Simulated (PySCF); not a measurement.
# C₄H₁₀O: NMR shifts, spin-spin couplings, electronic excitations and core binding energies in gas and solvents

Aim: compute the NMR shifts, spin-spin couplings, electronic excitations and core binding energies of C₄H₁₀O (`CC(C)CO`), and see what a dielectric continuum does where one was used.

Programs: PySCF 2.14.0, with density-fitted response routines of our own. Each step states its level of theory. These are calculated values for one molecule, in the gas phase or a continuum, unless marked as measured. Atoms are numbered from 0 throughout.

**The experiment to reproduce.**

From NIST CCCBDB Release 22 (SRD 101), experimental dipoles, for the gas: dipole moment 1.64 D.

Abu-samha, Wang, Carroll, Saethre, Boerve, Phys. Chem. Chem. Phys. 2026 (oxygen 1s photoelectron spectroscopy of gaseous alcohols) reports, for the gas: O1s binding energy of O4 538.56 eV; C1s binding energy of C3 291.941 eV.

How close the calculation comes is told below.

## Step 1: The starting structure

15 atoms, charge 0, multiplicity 1; geometry from: GFN2-xTB. The atoms were then displaced at random by about 0.01 Å, so the start is not that level's minimum.

Bonds of the start (Å): C0–C1 1.56, C1–C2 1.53, C1–C3 1.51, C3–O4 1.43, C0–H5 1.07, C0–H6 1.09, C0–H7 1.06, C1–H8 1.12, C2–H9 1.11, C2–H10 1.08, C2–H11 1.08, C3–H12 1.08, C3–H13 1.14, O4–H14 0.97.

## Step 2: Optimising the geometry at PBE0-D3(BJ)/def2-TZVP

What the job is given:

```
{"job": {"xc": "PBE0", "basis": "def2-TZVP", "d3": "d3bj", "grid": 2, "shake": 0.01, "kind": "geom"}, "charge": 0, "multiplicity": 1}
C      1.287250    -0.762410     0.168830
C     -0.004080     0.090630     0.353390
C      0.267970     1.579440     0.158840
C     -1.051830    -0.362420    -0.629070
O     -1.475910    -1.710830    -0.444500
H      1.993380    -0.506690     0.935760
H      1.721800    -0.527910    -0.804830
H      1.042520    -1.791230     0.201900
H     -0.373990    -0.058850     1.395410
H      1.055230     1.906860     0.872360
H     -0.616740     2.170940     0.350640
H      0.640700     1.775280    -0.838700
H     -0.735980    -0.306130    -1.659200
H     -1.975420     0.302860    -0.540280
H     -1.790240    -1.816930     0.472220
```

On the command line:

```bash
$ OMP_NUM_THREADS=2 python probes_run.py task.json out
```

The driver reads the jobs from task.json and runs them one after another.

Standard output:

```text
step   0  E = -233.48284265  max force = 0.042674
step   1  E = -233.48655977  max force = 0.007770
step   2  E = -233.48732434  max force = 0.001899
step   3  E = -233.48752021  max force = 0.001530
step   4  E = -233.48762804  max force = 0.001176
step   5  E = -233.48771287  max force = 0.000858
step   6  E = -233.48773435  max force = 0.000405
step   7  E = -233.48773843  max force = 0.000091
optimisation converged
```

It took 6.8 min on 2 threads of Intel Xeon at 2.50GHz, shared host; peak memory 1.1 GiB.

Along the way:

```
step  energy from step 0 (eV)  largest force component (eV/Å)
   0                   0.0000                          2.1944
   1                  -0.1011                          0.3995
   2                  -0.1220                          0.0977
   3                  -0.1273                          0.0787
   4                  -0.1302                          0.0605
   5                  -0.1325                          0.0441
   6                  -0.1331                          0.0208
   7                  -0.1332                          0.0047
```

Close pairs (by a distance rule), those that changed most:

```
  bond  before (Å)  after (Å)  change (Å)
C3–H13       1.142      1.100      -0.042
 C0–C1       1.559      1.520      -0.039
 C0–H7       1.058      1.091      +0.033
 C2–H9       1.112      1.092      -0.020
 C0–H5       1.073      1.093      +0.019
C3–H12       1.079      1.095      +0.016
 C1–C3       1.506      1.522      +0.016
 C1–H8       1.116      1.100      -0.016
```

The final coordinates are the input of the step that follows.

```
                         at the end point                value
  point group (found at 0.08 Å tolerance)                   C1
rotational constants (GHz, main isotopes)  7.614, 3.526, 2.679
                        dipole moment (D)                 1.66
```

## Step 3: Shielding tensors: PBE0/pcSseg-2

What the job is given:

```
{"job": {"kind": "nmr", "xc": "PBE0", "basis": "pcSseg-2"}, "charge": 0, "multiplicity": 1}
C      1.298088    -0.703565    -0.098647
C      0.056980     0.050019     0.350954
C      0.262765     1.555618     0.288869
C     -1.158572    -0.343817    -0.475571
O     -1.472682    -1.718544    -0.407707
H      2.149566    -0.486146     0.550591
H      1.572190    -0.412237    -1.117667
H      1.126548    -1.781086    -0.095450
H     -0.156178    -0.223255     1.395139
H      1.109905     1.862457     0.906213
H     -0.620162     2.098957     0.635760
H      0.470318     1.874683    -0.737274
H     -0.964016    -0.136873    -1.532872
H     -2.020894     0.269640    -0.177219
H     -1.682087    -1.932300     0.505105
```

With the program's defaults for keys left out, this is: GIAO PBE0/pcSseg-2 NMR shielding, non-relativistic, gas phase.

Standard output:

```text
coarse grid: 11632 points
cycle   1  E = -233.3912285326  dE =  3.563e-01  |g| = 6.729e-01  |ddm| = 2.344e+00
cycle   2  E = -233.3108859100  dE =  8.034e-02  |g| = 9.487e-01  |ddm| = 1.430e+00
cycle   3  E = -233.4815917541  dE = -1.707e-01  |g| = 8.801e-02  |ddm| = 9.948e-01
cycle   4  E = -233.4828518912  dE = -1.260e-03  |g| = 3.630e-02  |ddm| = 7.209e-02
cycle   5  E = -233.4831542378  dE = -3.023e-04  |g| = 6.131e-03  |ddm| = 2.919e-02
cycle   6  E = -233.4831615685  dE = -7.331e-06  |g| = 1.896e-03  |ddm| = 5.824e-03
final grid: 109760 points
cycle   7  E = -233.4825495692  dE = -1.169e-04  |g| = 9.911e-03  |ddm| = 6.883e-02
cycle   8  E = -233.4825321057  dE =  1.746e-05  |g| = 1.346e-02  |ddm| = 1.542e-02
cycle   9  E = -233.4825715522  dE = -3.945e-05  |g| = 1.179e-03  |ddm| = 9.028e-03
cycle  10  E = -233.4825717815  dE = -2.293e-07  |g| = 3.887e-04  |ddm| = 1.148e-03
cycle  11  E = -233.4825718107  dE = -2.925e-08  |g| = 6.819e-05  |ddm| = 3.448e-04
cycle  12  E = -233.4825718116  dE = -9.142e-10  |g| = 2.156e-05  |ddm| = 5.890e-05
converged SCF energy = -233.4825718116

GIAO shielding tensors (ppm)
atom      isotropic    diamagn.    paramagn.     s11        s22        s33       span
  0 C      164.839     243.227     -78.387    147.726    160.831    185.961     38.235
  1 C      147.196     243.376     -96.181    135.495    149.042    157.049     21.554
  2 C      165.013     242.452     -77.439    149.560    156.676    188.805     39.245
  3 C      109.618     239.664    -130.046     78.084    103.748    147.021     68.936
  4 O      289.145     379.223     -90.078    245.469    276.497    345.467     99.997
  5 H       30.616      30.255       0.361     26.581     28.229     37.038     10.457
  6 H       31.162      30.992       0.169     27.974     28.615     36.896      8.922
  7 H       29.660      30.104      -0.444     24.774     28.896     35.312     10.538
  8 H       30.154      32.798      -2.644     27.187     28.327     34.948      7.761
  9 H       30.459      29.885       0.574     26.305     28.190     36.882     10.577
 10 H       30.606      30.181       0.425     26.273     28.187     37.357     11.084
 11 H       31.053      30.718       0.335     27.656     28.926     36.577      8.920
 12 H       28.594      30.365      -1.771     24.598     29.499     31.685      7.088
 13 H       27.768      30.604      -2.836     22.410     29.568     31.326      8.916
 14 H       31.790      31.605       0.185     23.393     28.639     43.340     19.947
```

Run time: 100 s. Hardware: 2 threads of Intel Xeon at 2.50GHz, shared host; peak memory 2 GiB.

Shifts follow as δ = σ(reference) − σ, with reference shieldings (ppm) from runs at the same level and on the same kind of geometry: ¹H TMS 31.52, ¹³C TMS 186.0, ¹⁷O H2O 329.5. The references are single molecules in the gas phase, so shifts against H2O, NH3, PH3, H3PO4 or CFCl3 are not on the usual liquid scales and can be off by tens of ppm. Atoms listed in one row are averaged.

```
                   atoms                         environment  σ (ppm)  δ (ppm)
                      C3                 sp3 CH2 bonded to O    109.6     76.4
                      C1                              sp3 CH    147.2     38.8
                  C0, C2                       methyl carbon    164.9     21.1
                H12, H13  hydrogen on an sp3 CH2 bonded to O    28.18     3.34
                      H8               hydrogen on an sp3 CH    30.15     1.37
H5, H6, H7, H9, H10, H11         hydrogen on a methyl carbon    30.59     0.93
                     H14       hydrogen on an alcohol oxygen    31.79    -0.27
                      O4                      alcohol oxygen    289.1     40.4
```

Charges from the same density, by scheme (e):

```
 atoms  Mulliken    IAO  Hirshfeld  ESP fit
C0, C2     -0.07  -0.43      -0.13    -0.58
    C1     -0.09  -0.11      -0.04     0.44
    C3      0.22  -0.05      -0.01     0.10
    O4     -0.41  -0.57      -0.23    -0.60
```

Mayer bond orders: C0–C1 0.98, C1–C2 0.98, C1–C3 0.98, C3–O4 0.93.

## Step 4: Shielding tensors: KT3/pcSseg-2

The job, as its differences from that of step 3:

```diff
@@ -1,2 +1,2 @@
-{"job": {"kind": "nmr", "xc": "PBE0", "basis": "pcSseg-2"}, "charge": 0, "multiplicity": 1}
+{"job": {"kind": "nmr", "xc": "KT3", "basis": "pcSseg-2", "pop": false}, "charge": 0, "multiplicity": 1}
 C      1.298088    -0.703565    -0.098647
```

Method: GIAO KT3/pcSseg-2 NMR shielding, non-relativistic, gas phase.

Standard output:

```text
coarse grid: 11632 points
cycle   1  E = -237.1492547145  dE =  2.704e-01  |g| = 8.551e-01  |ddm| = 2.322e+00
cycle   2  E = -236.7548386525  dE =  3.944e-01  |g| = 1.591e+00  |ddm| = 3.655e+00
cycle   3  E = -237.3018368789  dE = -5.470e-01  |g| = 1.730e-01  |ddm| = 3.254e+00
cycle   4  E = -237.3069337511  dE = -5.097e-03  |g| = 8.619e-02  |ddm| = 2.007e-01
cycle   5  E = -237.3086467996  dE = -1.713e-03  |g| = 1.723e-02  |ddm| = 6.748e-02
cycle   6  E = -237.3087067744  dE = -5.997e-05  |g| = 6.314e-03  |ddm| = 1.734e-02
cycle   7  E = -237.3087155454  dE = -8.771e-06  |g| = 1.399e-03  |ddm| = 5.075e-03
final grid: 109760 points
cycle   8  E = -237.3194938640  dE = -4.279e-04  |g| = 1.067e-02  |ddm| = 1.602e-01
cycle   9  E = -237.3194427047  dE =  5.116e-05  |g| = 1.978e-02  |ddm| = 2.523e-02
cycle  10  E = -237.3195128371  dE = -7.013e-05  |g| = 1.087e-03  |ddm| = 1.706e-02
cycle  11  E = -237.3195129347  dE = -9.762e-08  |g| = 8.184e-04  |ddm| = 1.642e-03
cycle  12  E = -237.3195130928  dE = -1.581e-07  |g| = 9.865e-05  |ddm| = 6.707e-04
cycle  13  E = -237.3195130950  dE = -2.205e-09  |g| = 3.144e-05  |ddm| = 1.334e-04
cycle  14  E = -237.3195130953  dE = -2.292e-10  |g| = 9.285e-06  |ddm| = 3.091e-05
converged SCF energy = -237.3195130953

GIAO shielding tensors (ppm)
atom      isotropic    diamagn.    paramagn.     s11        s22        s33       span
  0 C      162.066     243.310     -81.244    144.697    157.953    183.548     38.851
  1 C      142.589     244.023    -101.434    131.317    144.672    151.777     20.460
  2 C      162.415     242.897     -80.482    146.828    153.934    186.483     39.654
  3 C      106.554     240.333    -133.778     74.810    100.628    144.225     69.414
  4 O      276.159     378.239    -102.080    233.857    264.463    330.158     96.301
  5 H       30.720      30.160       0.561     26.923     28.447     36.791      9.868
  6 H       31.300      31.406      -0.105     28.347     28.828     36.726      8.380
  7 H       29.707      30.254      -0.546     25.025     29.040     35.057     10.032
  8 H       30.196      32.793      -2.597     27.358     28.559     34.670      7.312
  9 H       30.545      29.864       0.681     26.619     28.374     36.643     10.023
 10 H       30.664      30.296       0.369     26.570     28.332     37.091     10.521
 11 H       31.174      31.221      -0.047     27.994     29.119     36.410      8.416
 12 H       28.701      30.772      -2.071     24.841     29.648     31.614      6.773
 13 H       27.696      30.561      -2.865     22.488     29.483     31.117      8.629
 14 H       32.064      31.825       0.239     24.103     29.231     42.857     18.754
```

Run time: 2.5 min. Hardware: 2 threads of Intel Xeon at 2.50GHz, shared host; peak memory 1.6 GiB.

This run: δ C3 76.7, C1 40.6, C0 21.0, O4 49.1, H12 3.43, H8 1.43 ppm (means over like atoms).

## Step 5: Nuclear shieldings: wB97X-D/pcSseg-2

The job, as its differences from that of step 4:

```diff
@@ -1,2 +1,2 @@
-{"job": {"kind": "nmr", "xc": "KT3", "basis": "pcSseg-2", "pop": false}, "charge": 0, "multiplicity": 1}
+{"job": {"kind": "nmr", "xc": "wB97X-D", "basis": "pcSseg-2", "pop": false}, "charge": 0, "multiplicity": 1}
 C      1.298088    -0.703565    -0.098647
```

Level: GIAO wB97X-D/pcSseg-2 NMR shielding, non-relativistic, gas phase.

Standard output:

```text
coarse grid: 11632 points
cycle   1  E = -233.6091222886  dE =  5.165e-01  |g| = 6.450e-01  |ddm| = 2.345e+00
cycle   2  E = -233.6006218913  dE =  8.500e-03  |g| = 7.233e-01  |ddm| = 9.160e-01
cycle   3  E = -233.6866692479  dE = -8.605e-02  |g| = 5.311e-02  |ddm| = 4.925e-01
cycle   4  E = -233.6871621518  dE = -4.929e-04  |g| = 2.158e-02  |ddm| = 4.033e-02
cycle   5  E = -233.6872701302  dE = -1.080e-04  |g| = 4.740e-03  |ddm| = 2.072e-02
cycle   6  E = -233.6872756960  dE = -5.566e-06  |g| = 7.919e-04  |ddm| = 4.707e-03
final grid: 109760 points
cycle   7  E = -233.6882271316  dE = -2.306e-04  |g| = 6.594e-03  |ddm| = 6.113e-02
cycle   8  E = -233.6882320721  dE = -4.941e-06  |g| = 5.099e-03  |ddm| = 1.139e-02
cycle   9  E = -233.6882382002  dE = -6.128e-06  |g| = 5.293e-04  |ddm| = 3.604e-03
cycle  10  E = -233.6882382599  dE = -5.962e-08  |g| = 3.659e-04  |ddm| = 9.563e-04
cycle  11  E = -233.6882382835  dE = -2.359e-08  |g| = 6.587e-05  |ddm| = 3.023e-04
cycle  12  E = -233.6882382846  dE = -1.098e-09  |g| = 2.430e-05  |ddm| = 1.011e-04
cycle  13  E = -233.6882382847  dE = -1.626e-10  |g| = 5.463e-06  |ddm| = 4.312e-05
converged SCF energy = -233.6882382847

GIAO shielding tensors (ppm)
atom      isotropic    diamagn.    paramagn.     s11        s22        s33       span
  0 C      164.926     242.739     -77.814    148.468    160.594    185.715     37.247
  1 C      147.715     242.828     -95.113    136.046    149.062    158.037     21.991
  2 C      165.020     241.940     -76.921    149.774    156.796    188.489     38.716
  3 C      110.282     239.315    -129.033     78.695    104.282    147.868     69.173
  4 O      291.694     379.133     -87.438    247.969    278.508    348.606    100.637
  5 H       30.711      30.326       0.385     26.661     28.337     37.134     10.473
  6 H       31.213      31.028       0.184     28.003     28.702     36.933      8.931
  7 H       29.788      30.105      -0.317     24.908     29.028     35.429     10.521
  8 H       30.303      32.899      -2.595     27.379     28.479     35.052      7.672
  9 H       30.567      29.956       0.611     26.400     28.314     36.987     10.586
 10 H       30.719      30.235       0.484     26.378     28.332     37.447     11.068
 11 H       31.128      30.740       0.388     27.716     29.021     36.646      8.930
 12 H       28.697      30.394      -1.697     24.709     29.577     31.805      7.096
 13 H       27.941      30.739      -2.798     22.599     29.716     31.509      8.910
 14 H       31.837      31.651       0.186     23.405     28.674     43.431     20.026
```

Wall time 2.7 min (2 threads of Intel Xeon at 2.50GHz, shared host); peak memory 2.1 GiB.

This run: δ C3 76.0, C1 38.6, C0 21.3, O4 36.5, H12 3.31, H8 1.33 ppm (means over like atoms).

## Step 6: NMR shieldings: B97-2/pcSseg-2

The job, as its differences from that of step 5:

```diff
@@ -1,2 +1,2 @@
-{"job": {"kind": "nmr", "xc": "wB97X-D", "basis": "pcSseg-2", "pop": false}, "charge": 0, "multiplicity": 1}
+{"job": {"kind": "nmr", "xc": "B97-2", "basis": "pcSseg-2", "pop": false}, "charge": 0, "multiplicity": 1}
 C      1.298088    -0.703565    -0.098647
```

Method: GIAO B97-2/pcSseg-2 NMR shielding, non-relativistic, gas phase.

Standard output:

```text
coarse grid: 11632 points
cycle   1  E = -233.5774272656  dE =  3.296e-01  |g| = 7.014e-01  |ddm| = 2.349e+00
cycle   2  E = -233.4769794862  dE =  1.004e-01  |g| = 1.016e+00  |ddm| = 1.546e+00
cycle   3  E = -233.6754223416  dE = -1.984e-01  |g| = 9.337e-02  |ddm| = 1.120e+00
cycle   4  E = -233.6768831897  dE = -1.461e-03  |g| = 3.908e-02  |ddm| = 7.871e-02
cycle   5  E = -233.6772356404  dE = -3.525e-04  |g| = 6.698e-03  |ddm| = 3.059e-02
cycle   6  E = -233.6772444466  dE = -8.806e-06  |g| = 2.124e-03  |ddm| = 6.502e-03
final grid: 109760 points
cycle   7  E = -233.6771919776  dE = -1.391e-04  |g| = 5.169e-03  |ddm| = 7.507e-02
cycle   8  E = -233.6771869855  dE =  4.992e-06  |g| = 7.074e-03  |ddm| = 8.921e-03
cycle   9  E = -233.6771978436  dE = -1.086e-05  |g| = 6.065e-04  |ddm| = 4.796e-03
cycle  10  E = -233.6771978734  dE = -2.977e-08  |g| = 4.282e-04  |ddm| = 8.087e-04
cycle  11  E = -233.6771979094  dE = -3.600e-08  |g| = 3.773e-05  |ddm| = 3.509e-04
cycle  12  E = -233.6771979097  dE = -2.795e-10  |g| = 8.286e-06  |ddm| = 3.300e-05
converged SCF energy = -233.6771979097

GIAO shielding tensors (ppm)
atom      isotropic    diamagn.    paramagn.     s11        s22        s33       span
  0 C      164.039     243.719     -79.680    147.435    159.928    184.754     37.319
  1 C      146.430     244.402     -97.971    135.271    147.999    156.021     20.750
  2 C      164.214     242.938     -78.724    149.118    156.006    187.519     38.401
  3 C      109.554     240.233    -130.679     78.191    103.694    146.777     68.586
  4 O      287.770     379.655     -91.885    244.681    275.033    343.596     98.916
  5 H       30.722      30.326       0.396     26.759     28.370     37.036     10.277
  6 H       31.243      31.250      -0.008     28.114     28.741     36.873      8.760
  7 H       29.775      30.277      -0.503     24.958     29.044     35.321     10.363
  8 H       30.264      33.107      -2.842     27.367     28.483     34.944      7.577
  9 H       30.566      29.947       0.619     26.478     28.336     36.883     10.405
 10 H       30.706      30.285       0.421     26.446     28.336     37.337     10.891
 11 H       31.143      30.963       0.180     27.800     29.052     36.578      8.778
 12 H       28.698      30.632      -1.934     24.737     29.603     31.753      7.017
 13 H       27.882      30.699      -2.817     22.570     29.663     31.412      8.842
 14 H       31.891      31.759       0.132     23.569     28.775     43.329     19.760
```

Wall time 1.8 min (2 threads of Intel Xeon at 2.50GHz, shared host); peak memory 2 GiB.

This run: δ C3 75.8, C1 38.9, C0 21.3, O4 39.9, H12 3.35, H8 1.37 ppm (means over like atoms).

(Part 1 of 4 ends here.)
